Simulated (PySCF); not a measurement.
**Si₂H₆: NMR shifts at several levels of theory**

How much do the NMR shifts of Si₂H₆ (`[SiH3][SiH3]`) depend on the level of theory, and what does each level cost?

The runs use PySCF 2.14.0, with density-fitted response routines of our own; the level of theory stands in each step. All values are computed, except where a source is named. Atoms are numbered from 0 throughout.

**What was measured.**

C. Corminboeuf, T. Heine, J. Weber, Chem. Phys. Lett. 357 (2002) 1 reports: 29Si shift of Si0, Si1 against TMS (phase not stated) -103.1 ppm.

How close the calculation comes is told below.

**1. The starting structure**

8 atoms, charge 0, multiplicity 1; geometry from: GFN2-xTB.

Bonds of the start (Å): Si0–Si1 2.31, Si0–H2 1.47, Si0–H3 1.47, Si0–H4 1.47, Si1–H5 1.47, Si1–H6 1.47, Si1–H7 1.47.

**2. Geometry optimisation at PBE0-D3(BJ)/def2-SVP**

Job settings and geometry (Å):

```
{"job": {"xc": "PBE0", "basis": "def2-SVP", "d3": "d3bj", "grid": 1, "kind": "geom"}, "charge": 0, "multiplicity": 1}
Si    -1.145680     0.121870    -0.022760
Si     1.148290    -0.106240     0.009350
H     -1.763580    -0.688770    -1.076040
H     -1.584760     1.500930    -0.253400
H     -1.764590    -0.299690     1.237510
H      1.556480    -1.425590     0.501690
H      1.815910     0.874090     0.871120
H      1.756040     0.042220    -1.316600
```

Launch:

```console
$ OMP_NUM_THREADS=1 python probes_run.py task.json out
```

This one command runs all jobs of the session in turn.

Output:

```text
step   0  E = -582.13532152  max force = 0.011992
step   1  E = -582.13854391  max force = 0.006282
step   2  E = -582.13871517  max force = 0.001958
step   3  E = -582.13874371  max force = 0.000216
step   4  E = -582.13875327  max force = 0.000624
step   5  E = -582.13879368  max force = 0.001582
step   6  E = -582.13881890  max force = 0.001292
step   7  E = -582.13883797  max force = 0.000347
step   8  E = -582.13884855  max force = 0.000368
optimisation converged
```

It took 14 s on 1 thread of Arm Neoverse N1, shared host; peak memory 0.28 GiB.

Along the way:

```csv
step,energy from step 0 (eV),largest force component (eV/Å)
0,0.0000,0.6167
1,-0.0877,0.3230
2,-0.0923,0.1007
3,-0.0931,0.0111
4,-0.0934,0.0321
5,-0.0945,0.0813
6,-0.0952,0.0664
7,-0.0957,0.0178
8,-0.0960,0.0189
```

Distances of close pairs at the start and the end, largest changes first:

```csv
bond,before (Å),after (Å),change (Å)
Si0–Si1,2.306,2.344,+0.038
Si0–H3,1.466,1.496,+0.030
Si0–H2,1.466,1.495,+0.030
Si1–H6,1.466,1.496,+0.030
Si0–H4,1.466,1.496,+0.030
Si1–H7,1.466,1.496,+0.030
Si1–H5,1.466,1.495,+0.029
```

The end geometry stands in the next job.

```csv
at the end point,value
point group (found at 0.08 Å tolerance),D3d
"rotational constants (GHz, main isotopes)","42.419, 5.051, 5.051"
dipole moment (D),0.02
```

**3. NMR shieldings: HF/pcSseg-2**

Job settings and geometry (Å):

```
{"job": {"kind": "nmr", "xc": "HF", "basis": "pcSseg-2", "pop": false}, "charge": 0, "multiplicity": 1}
Si    -1.164758     0.107036    -0.031645
Si     1.168592    -0.109455     0.019140
H     -1.757346    -0.831272    -1.034105
H     -1.533860     1.507078    -0.407419
H     -1.743885    -0.197155     1.313342
H      1.561412    -1.501235     0.399992
H      1.745143     0.842848     1.018205
H      1.742812     0.200976    -1.326640
```

Method: GIAO HF/pcSseg-2 NMR shielding, non-relativistic, gas phase.

Output:

```text
final grid: 56088 points
cycle   1  E = -581.3363867541  dE = -4.677e-01  |g| = 2.478e-01  |ddm| = 1.855e+00
cycle   2  E = -581.3675994692  dE = -3.121e-02  |g| = 7.624e-02  |ddm| = 2.828e-01
cycle   3  E = -581.3707838039  dE = -3.184e-03  |g| = 2.592e-02  |ddm| = 1.265e-01
cycle   4  E = -581.3711245948  dE = -3.408e-04  |g| = 3.779e-03  |ddm| = 4.014e-02
cycle   5  E = -581.3711372746  dE = -1.268e-05  |g| = 9.726e-04  |ddm| = 8.854e-03
cycle   6  E = -581.3711381487  dE = -8.741e-07  |g| = 1.127e-04  |ddm| = 3.049e-03
cycle   7  E = -581.3711381614  dE = -1.269e-08  |g| = 2.393e-05  |ddm| = 4.244e-04
cycle   8  E = -581.3711381618  dE = -4.627e-10  |g| = 5.162e-06  |ddm| = 8.264e-05
converged SCF energy = -581.3711381618

GIAO shielding tensors (ppm)
atom      isotropic    diamagn.    paramagn.     s11        s22        s33       span
  0 Si     477.753     875.873    -398.121    476.000    477.086    480.172      4.172
  1 Si     477.751     875.872    -398.121    475.984    477.091    480.179      4.195
  2 H       28.237      29.084      -0.847     25.414     26.027     33.269      7.856
  3 H       28.233      29.108      -0.875     25.408     26.048     33.242      7.834
  4 H       28.235      29.096      -0.860     25.412     26.033     33.261      7.849
  5 H       28.237      29.083      -0.846     25.415     26.024     33.273      7.857
  6 H       28.233      29.107      -0.874     25.409     26.046     33.246      7.838
  7 H       28.234      29.094      -0.860     25.410     26.039     33.253      7.843
```

Run time: 5.8 s. Hardware: 1 thread of Arm Neoverse N1, shared host; peak memory 0.7 GiB.

The references, computed at this level on geometries of the same kind, shield at (ppm): 1H TMS 31.68, 29Si TMS 383.0. Their shielding less the atom's gives the shift. The references are single molecules in the gas phase. Atoms listed in one row are averaged.

```csv
atoms,environment,σ (ppm),δ (ppm),measured
"H2, H3, H4, H5, H6, H7",hydrogen on a silicon bonded to Si,28.23,3.45,–
"Si0, Si1","silicon bonded to Si, 3 H",477.8,-94.8,-103.1
```

Measured values: C. Corminboeuf, T. Heine, J. Weber, Chem. Phys. Lett. 357 (2002) 1, against TMS.

**4. Shielding tensors: LDA/pcSseg-2**

Same as in step 3 but for these lines:

```diff
@@ -1,2 +1,2 @@
-{"job": {"kind": "nmr", "xc": "HF", "basis": "pcSseg-2", "pop": false}, "charge": 0, "multiplicity": 1}
+{"job": {"kind": "nmr", "xc": "LDA", "basis": "pcSseg-2", "pop": false}, "charge": 0, "multiplicity": 1}
 Si    -1.164758     0.107036    -0.031645
```

Method: GIAO LDA/pcSseg-2 NMR shielding, non-relativistic, gas phase.

Output:

```text
coarse grid: 6968 points
cycle   1  E = -580.2207651408  dE = -2.922e-01  |g| = 1.952e-01  |ddm| = 1.918e+00
cycle   2  E = -580.2263194632  dE = -5.554e-03  |g| = 8.679e-02  |ddm| = 2.174e-01
cycle   3  E = -580.2277522524  dE = -1.433e-03  |g| = 1.945e-02  |ddm| = 8.890e-02
cycle   4  E = -580.2278573579  dE = -1.051e-04  |g| = 4.945e-03  |ddm| = 2.509e-02
cycle   5  E = -580.2278650531  dE = -7.695e-06  |g| = 1.045e-03  |ddm| = 5.421e-03
final grid: 56088 points
cycle   6  E = -580.2280957411  dE = -7.876e-06  |g| = 1.628e-03  |ddm| = 1.335e-02
cycle   7  E = -580.2280957098  dE =  3.132e-08  |g| = 1.366e-03  |ddm| = 2.200e-03
cycle   8  E = -580.2280961606  dE = -4.509e-07  |g| = 2.552e-04  |ddm| = 1.348e-03
cycle   9  E = -580.2280961854  dE = -2.474e-08  |g| = 3.590e-05  |ddm| = 3.083e-04
cycle  10  E = -580.2280961857  dE = -3.656e-10  |g| = 4.232e-06  |ddm| = 3.946e-05
converged SCF energy = -580.2280961857

GIAO shielding tensors (ppm)
atom      isotropic    diamagn.    paramagn.     s11        s22        s33       span
  0 Si     429.740     880.957    -451.217    426.838    428.133    434.249      7.411
  1 Si     429.739     880.956    -451.217    426.817    428.143    434.258      7.441
  2 H       26.986      28.029      -1.043     24.086     24.796     32.077      7.991
  3 H       26.980      28.046      -1.066     24.075     24.817     32.049      7.974
  4 H       26.984      28.037      -1.053     24.083     24.801     32.068      7.985
  5 H       26.987      28.028      -1.041     24.089     24.793     32.080      7.992
  6 H       26.981      28.045      -1.064     24.076     24.814     32.053      7.977
  7 H       26.982      28.035      -1.053     24.079     24.807     32.061      7.981
```

Run time: 11 s. Hardware: 1 thread of Arm Neoverse N1, shared host; peak memory 0.5 GiB.

This run: δ Si0 -126.7, H2 3.79 ppm (means over like atoms).

**5. NMR shieldings: PBE/pcSseg-2**

Same as in step 4 but for these lines:

```diff
@@ -1,2 +1,2 @@
-{"job": {"kind": "nmr", "xc": "LDA", "basis": "pcSseg-2", "pop": false}, "charge": 0, "multiplicity": 1}
+{"job": {"kind": "nmr", "xc": "PBE", "basis": "pcSseg-2", "pop": false}, "charge": 0, "multiplicity": 1}
 Si    -1.164758     0.107036    -0.031645
```

Level: GIAO PBE/pcSseg-2 NMR shielding, non-relativistic, gas phase.

Output:

```text
coarse grid: 6968 points
cycle   1  E = -582.2718132023  dE = -2.922e-01  |g| = 1.740e-01  |ddm| = 1.948e+00
cycle   2  E = -582.2774460303  dE = -5.633e-03  |g| = 8.030e-02  |ddm| = 1.942e-01
cycle   3  E = -582.2785375170  dE = -1.091e-03  |g| = 1.357e-02  |ddm| = 6.372e-02
cycle   4  E = -582.2785876376  dE = -5.012e-05  |g| = 4.693e-03  |ddm| = 1.712e-02
cycle   5  E = -582.2785954449  dE = -7.807e-06  |g| = 9.629e-04  |ddm| = 5.873e-03
final grid: 56088 points
cycle   6  E = -582.2890338033  dE = -2.617e-05  |g| = 2.006e-03  |ddm| = 1.641e-02
cycle   7  E = -582.2890339652  dE = -1.619e-07  |g| = 8.340e-04  |ddm| = 1.321e-03
cycle   8  E = -582.2890340128  dE = -4.766e-08  |g| = 1.774e-04  |ddm| = 4.407e-04
cycle   9  E = -582.2890340208  dE = -7.910e-09  |g| = 4.918e-05  |ddm| = 2.155e-04
cycle  10  E = -582.2890340217  dE = -9.567e-10  |g| = 4.258e-06  |ddm| = 5.799e-05
converged SCF energy = -582.2890340217

GIAO shielding tensors (ppm)
atom      isotropic    diamagn.    paramagn.     s11        s22        s33       span
  0 Si     440.050     880.322    -440.271    437.392    438.599    444.160      6.768
  1 Si     440.049     880.320    -440.271    437.371    438.609    444.168      6.796
  2 H       27.508      28.658      -1.150     24.730     25.366     32.429      7.699
  3 H       27.503      28.677      -1.174     24.719     25.387     32.402      7.682
  4 H       27.506      28.668      -1.161     24.727     25.372     32.420      7.693
  5 H       27.509      28.657      -1.148     24.732     25.364     32.432      7.700
  6 H       27.503      28.676      -1.173     24.720     25.384     32.406      7.685
  7 H       27.505      28.665      -1.160     24.724     25.377     32.413      7.689
```

Run time: 14 s. Hardware: 1 thread of Arm Neoverse N1, shared host; peak memory 0.54 GiB.

This run: δ Si0 -116.6, H2 3.67 ppm (means over like atoms).

**6. Shielding tensors: BLYP/pcSseg-2**

Same as in step 5 but for these lines:

```diff
@@ -1,2 +1,2 @@
-{"job": {"kind": "nmr", "xc": "PBE", "basis": "pcSseg-2", "pop": false}, "charge": 0, "multiplicity": 1}
+{"job": {"kind": "nmr", "xc": "BLYP", "basis": "pcSseg-2", "pop": false}, "charge": 0, "multiplicity": 1}
 Si    -1.164758     0.107036    -0.031645
```

With the program's defaults for keys left out, this is: GIAO BLYP/pcSseg-2 NMR shielding, non-relativistic, gas phase.

Output:

```text
coarse grid: 6968 points
cycle   1  E = -582.5709509081  dE = -2.980e-01  |g| = 1.871e-01  |ddm| = 1.948e+00
cycle   2  E = -582.5774645133  dE = -6.514e-03  |g| = 9.655e-02  |ddm| = 2.286e-01
cycle   3  E = -582.5792680747  dE = -1.804e-03  |g| = 2.251e-02  |ddm| = 8.696e-02
cycle   4  E = -582.5794207859  dE = -1.527e-04  |g| = 5.649e-03  |ddm| = 2.792e-02
cycle   5  E = -582.5794328722  dE = -1.209e-05  |g| = 1.237e-03  |ddm| = 7.790e-03
cycle   6  E = -582.5794332924  dE = -4.202e-07  |g| = 1.352e-04  |ddm| = 1.317e-03
final grid: 56088 points
cycle   7  E = -582.5887082287  dE = -1.079e-05  |g| = 2.315e-03  |ddm| = 1.197e-02
cycle   8  E = -582.5887080553  dE =  1.734e-07  |g| = 2.142e-03  |ddm| = 3.658e-03
cycle   9  E = -582.5887090615  dE = -1.006e-06  |g| = 2.744e-04  |ddm| = 2.109e-03
cycle  10  E = -582.5887090889  dE = -2.738e-08  |g| = 4.000e-05  |ddm| = 3.202e-04
cycle  11  E = -582.5887090893  dE = -4.012e-10  |g| = 6.670e-06  |ddm| = 3.809e-05
converged SCF energy = -582.5887090893

GIAO shielding tensors (ppm)
atom      isotropic    diamagn.    paramagn.     s11        s22        s33       span
  0 Si     424.225     879.662    -455.437    420.293    421.435    430.946     10.653
  1 Si     424.224     879.660    -455.437    420.271    421.447    430.953     10.682
  2 H       27.766      28.859      -1.093     25.109     25.696     32.492      7.383
  3 H       27.761      28.878      -1.117     25.100     25.717     32.466      7.366
  4 H       27.764      28.868      -1.104     25.106     25.702     32.484      7.378
  5 H       27.767      28.858      -1.091     25.111     25.693     32.495      7.384
  6 H       27.762      28.877      -1.115     25.101     25.714     32.470      7.369
  7 H       27.763      28.866      -1.103     25.104     25.707     32.477      7.373
```

Wall time 14 s (1 thread of Arm Neoverse N1, shared host); peak memory 0.54 GiB.

This run: δ Si0 -114.6, H2 3.61 ppm (means over like atoms).

**7. NMR shieldings: BP86/pcSseg-2**

Same as in step 6 but for these lines:

```diff
@@ -1,2 +1,2 @@
-{"job": {"kind": "nmr", "xc": "BLYP", "basis": "pcSseg-2", "pop": false}, "charge": 0, "multiplicity": 1}
+{"job": {"kind": "nmr", "xc": "BP86", "basis": "pcSseg-2", "pop": false}, "charge": 0, "multiplicity": 1}
 Si    -1.164758     0.107036    -0.031645
```

Method: GIAO BP86/pcSseg-2 NMR shielding, non-relativistic, gas phase.

Output:

```text
coarse grid: 6968 points
cycle   1  E = -582.6486914707  dE = -2.938e-01  |g| = 1.733e-01  |ddm| = 1.938e+00
cycle   2  E = -582.6542930001  dE = -5.602e-03  |g| = 8.085e-02  |ddm| = 1.973e-01
cycle   3  E = -582.6553446303  dE = -1.052e-03  |g| = 1.662e-02  |ddm| = 6.458e-02
cycle   4  E = -582.6554241297  dE = -7.950e-05  |g| = 5.005e-03  |ddm| = 2.055e-02
cycle   5  E = -582.6554331499  dE = -9.020e-06  |g| = 9.229e-04  |ddm| = 6.333e-03
final grid: 56088 points
cycle   6  E = -582.6663782110  dE = -1.843e-05  |g| = 1.979e-03  |ddm| = 1.421e-02
cycle   7  E = -582.6663783908  dE = -1.798e-07  |g| = 1.056e-03  |ddm| = 2.707e-03
cycle   8  E = -582.6663787076  dE = -3.168e-07  |g| = 5.958e-04  |ddm| = 1.854e-03
cycle   9  E = -582.6663788480  dE = -1.404e-07  |g| = 3.725e-05  |ddm| = 5.538e-04
cycle  10  E = -582.6663788483  dE = -3.278e-10  |g| = 1.290e-05  |ddm| = 4.446e-05
converged SCF energy = -582.6663788483

GIAO shielding tensors (ppm)
atom      isotropic    diamagn.    paramagn.     s11        s22        s33       span
  0 Si     436.733     880.357    -443.624    433.982    435.202    441.015      7.033
  1 Si     436.732     880.356    -443.624    433.963    435.212    441.023      7.060
  2 H       27.566      28.703      -1.137     24.810     25.434     32.455      7.645
  3 H       27.560      28.722      -1.162     24.799     25.455     32.428      7.629
  4 H       27.564      28.713      -1.149     24.806     25.440     32.447      7.640
  5 H       27.567      28.702      -1.135     24.812     25.431     32.458      7.646
  6 H       27.561      28.721      -1.160     24.800     25.452     32.432      7.632
  7 H       27.563      28.710      -1.147     24.803     25.445     32.439      7.636
```

Wall time 14 s (1 thread of Arm Neoverse N1, shared host); peak memory 0.54 GiB.

This run: δ Si0 -114.7, H2 3.67 ppm (means over like atoms).

**8. Nuclear shieldings: OPBE/pcSseg-2**

Same as in step 7 but for these lines:

```diff
@@ -1,2 +1,2 @@
-{"job": {"kind": "nmr", "xc": "BP86", "basis": "pcSseg-2", "pop": false}, "charge": 0, "multiplicity": 1}
+{"job": {"kind": "nmr", "xc": "OPBE", "basis": "pcSseg-2", "pop": false}, "charge": 0, "multiplicity": 1}
 Si    -1.164758     0.107036    -0.031645
```

Level: GIAO OPBE/pcSseg-2 NMR shielding, non-relativistic, gas phase.

Output:

```text
coarse grid: 6968 points
cycle   1  E = -582.5067694048  dE = -3.019e-01  |g| = 1.340e-01  |ddm| = 1.994e+00
cycle   2  E = -582.5119992985  dE = -5.230e-03  |g| = 4.733e-02  |ddm| = 2.101e-01
cycle   3  E = -582.5127822127  dE = -7.829e-04  |g| = 9.767e-03  |ddm| = 6.981e-02
cycle   4  E = -582.5128072697  dE = -2.506e-05  |g| = 2.635e-03  |ddm| = 1.153e-02
cycle   5  E = -582.5128086583  dE = -1.389e-06  |g| = 6.557e-04  |ddm| = 2.766e-03
final grid: 56088 points
cycle   6  E = -582.5217942714  dE = -1.274e-04  |g| = 9.157e-03  |ddm| = 3.168e-02
cycle   7  E = -582.5217969197  dE = -2.648e-06  |g| = 3.456e-03  |ddm| = 3.846e-03
cycle   8  E = -582.5217977957  dE = -8.760e-07  |g| = 6.630e-04  |ddm| = 2.269e-03
cycle   9  E = -582.5217979594  dE = -1.637e-07  |g| = 1.298e-04  |ddm| = 8.072e-04
cycle  10  E = -582.5217979629  dE = -3.535e-09  |g| = 6.138e-06  |ddm| = 1.060e-04
cycle  11  E = -582.5217979629  dE = -7.162e-12  |g| = 2.514e-06  |ddm| = 9.567e-06
converged SCF energy = -582.5217979629

GIAO shielding tensors (ppm)
atom      isotropic    diamagn.    paramagn.     s11        s22        s33       span
  0 Si     464.096     880.827    -416.732    462.317    463.535    466.435      4.117
  1 Si     464.095     880.826    -416.731    462.301    463.540    466.444      4.144
  2 H       27.559      28.869      -1.311     24.757     25.385     32.533      7.776
  3 H       27.552      28.889      -1.337     24.745     25.405     32.506      7.761
  4 H       27.556      28.880      -1.324     24.754     25.391     32.525      7.771
  5 H       27.560      28.869      -1.309     24.760     25.383     32.536      7.777
  6 H       27.553      28.888      -1.336     24.746     25.402     32.510      7.764
  7 H       27.554      28.876      -1.322     24.750     25.396     32.517      7.767
```

Wall time 15 s (1 thread of Arm Neoverse N1, shared host); peak memory 0.54 GiB.

This run: δ Si0 -108.5, H2 3.64 ppm (means over like atoms).

**9. Shielding tensors: KT2/pcSseg-2**

Same as in step 8 but for these lines:

```diff
@@ -1,2 +1,2 @@
-{"job": {"kind": "nmr", "xc": "OPBE", "basis": "pcSseg-2", "pop": false}, "charge": 0, "multiplicity": 1}
+{"job": {"kind": "nmr", "xc": "KT2", "basis": "pcSseg-2", "pop": false}, "charge": 0, "multiplicity": 1}
 Si    -1.164758     0.107036    -0.031645
```

Method: GIAO KT2/pcSseg-2 NMR shielding, non-relativistic, gas phase.

Output:

```text
coarse grid: 6968 points
cycle   1  E = -587.6473644960  dE = -2.839e-01  |g| = 1.729e-01  |ddm| = 1.884e+00
cycle   2  E = -587.6530260157  dE = -5.662e-03  |g| = 9.473e-02  |ddm| = 2.689e-01
cycle   3  E = -587.6548128926  dE = -1.787e-03  |g| = 1.905e-02  |ddm| = 1.046e-01
cycle   4  E = -587.6549127518  dE = -9.986e-05  |g| = 4.889e-03  |ddm| = 2.410e-02
cycle   5  E = -587.6549211279  dE = -8.376e-06  |g| = 6.077e-04  |ddm| = 5.116e-03
final grid: 56088 points
cycle   6  E = -587.6840540267  dE = -8.741e-05  |g| = 1.375e-02  |ddm| = 1.687e-02
cycle   7  E = -587.6840566645  dE = -2.638e-06  |g| = 8.005e-03  |ddm| = 8.525e-03
cycle   8  E = -587.6840628032  dE = -6.139e-06  |g| = 1.574e-03  |ddm| = 6.195e-03
cycle   9  E = -587.6840637319  dE = -9.287e-07  |g| = 9.559e-05  |ddm| = 1.772e-03
cycle  10  E = -587.6840637342  dE = -2.293e-09  |g| = 2.200e-05  |ddm| = 1.079e-04
cycle  11  E = -587.6840637343  dE = -1.600e-10  |g| = 6.135e-07  |ddm| = 2.576e-05
converged SCF energy = -587.6840637343

GIAO shielding tensors (ppm)
atom      isotropic    diamagn.    paramagn.     s11        s22        s33       span
  0 Si     464.268     882.816    -418.548    461.692    462.852    468.260      6.568
  1 Si     464.267     882.814    -418.547    461.672    462.862    468.267      6.595
  2 H       27.564      28.640      -1.077     24.739     25.399     32.552      7.813
  3 H       27.558      28.660      -1.103     24.728     25.419     32.525      7.797
  4 H       27.561      28.651      -1.089     24.736     25.405     32.544      7.808
  5 H       27.564      28.640      -1.075     24.741     25.396     32.555      7.814
  6 H       27.558      28.659      -1.101     24.729     25.416     32.529      7.800
  7 H       27.560      28.648      -1.088     24.733     25.410     32.536      7.804
```

Wall time 15 s (1 thread of Arm Neoverse N1, shared host); peak memory 0.54 GiB.

Key values: δ Si0 -113.3, H2 3.62 ppm (means over like atoms).

**10. Nuclear shieldings: KT3/pcSseg-2**

Same as in step 9 but for these lines:

```diff
@@ -1,2 +1,2 @@
-{"job": {"kind": "nmr", "xc": "KT2", "basis": "pcSseg-2", "pop": false}, "charge": 0, "multiplicity": 1}
+{"job": {"kind": "nmr", "xc": "KT3", "basis": "pcSseg-2", "pop": false}, "charge": 0, "multiplicity": 1}
 Si    -1.164758     0.107036    -0.031645
```

Level: GIAO KT3/pcSseg-2 NMR shielding, non-relativistic, gas phase.

Output:

```text
coarse grid: 6968 points
cycle   1  E = -587.2255534677  dE = -2.979e-01  |g| = 1.657e-01  |ddm| = 1.933e+00
cycle   2  E = -587.2316957983  dE = -6.142e-03  |g| = 8.008e-02  |ddm| = 2.519e-01
cycle   3  E = -587.2332625545  dE = -1.567e-03  |g| = 1.447e-02  |ddm| = 9.487e-02
cycle   4  E = -587.2333106127  dE = -4.806e-05  |g| = 3.131e-03  |ddm| = 1.736e-02
cycle   5  E = -587.2333138042  dE = -3.191e-06  |g| = 1.058e-03  |ddm| = 3.875e-03
final grid: 56088 points
cycle   6  E = -587.2587148733  dE = -9.962e-05  |g| = 1.514e-02  |ddm| = 1.559e-02
cycle   7  E = -587.2587185935  dE = -3.720e-06  |g| = 8.410e-03  |ddm| = 8.558e-03
cycle   8  E = -587.2587251806  dE = -6.587e-06  |g| = 1.656e-03  |ddm| = 6.309e-03
cycle   9  E = -587.2587262106  dE = -1.030e-06  |g| = 8.794e-05  |ddm| = 1.873e-03
cycle  10  E = -587.2587262124  dE = -1.831e-09  |g| = 2.215e-05  |ddm| = 9.145e-05
cycle  11  E = -587.2587262126  dE = -1.570e-10  |g| = 7.981e-07  |ddm| = 2.677e-05
converged SCF energy = -587.2587262126

GIAO shielding tensors (ppm)
atom      isotropic    diamagn.    paramagn.     s11        s22        s33       span
  0 Si     464.255     881.905    -417.650    461.403    462.521    468.841      7.437
  1 Si     464.254     881.904    -417.649    461.385    462.530    468.848      7.463
  2 H       27.847      29.029      -1.183     25.125     25.728     32.686      7.562
  3 H       27.841      29.050      -1.209     25.114     25.748     32.660      7.546
  4 H       27.845      29.041      -1.196     25.122     25.734     32.678      7.557
  5 H       27.847      29.029      -1.181     25.127     25.726     32.690      7.563
  6 H       27.842      29.050      -1.208     25.115     25.745     32.664      7.549
  7 H       27.843      29.037      -1.194     25.119     25.739     32.671      7.553
```

Wall time 15 s (1 thread of Arm Neoverse N1, shared host); peak memory 0.54 GiB.

Key values: δ Si0 -106.0, H2 3.51 ppm (means over like atoms).

(Part 1 of 2 ends here.)
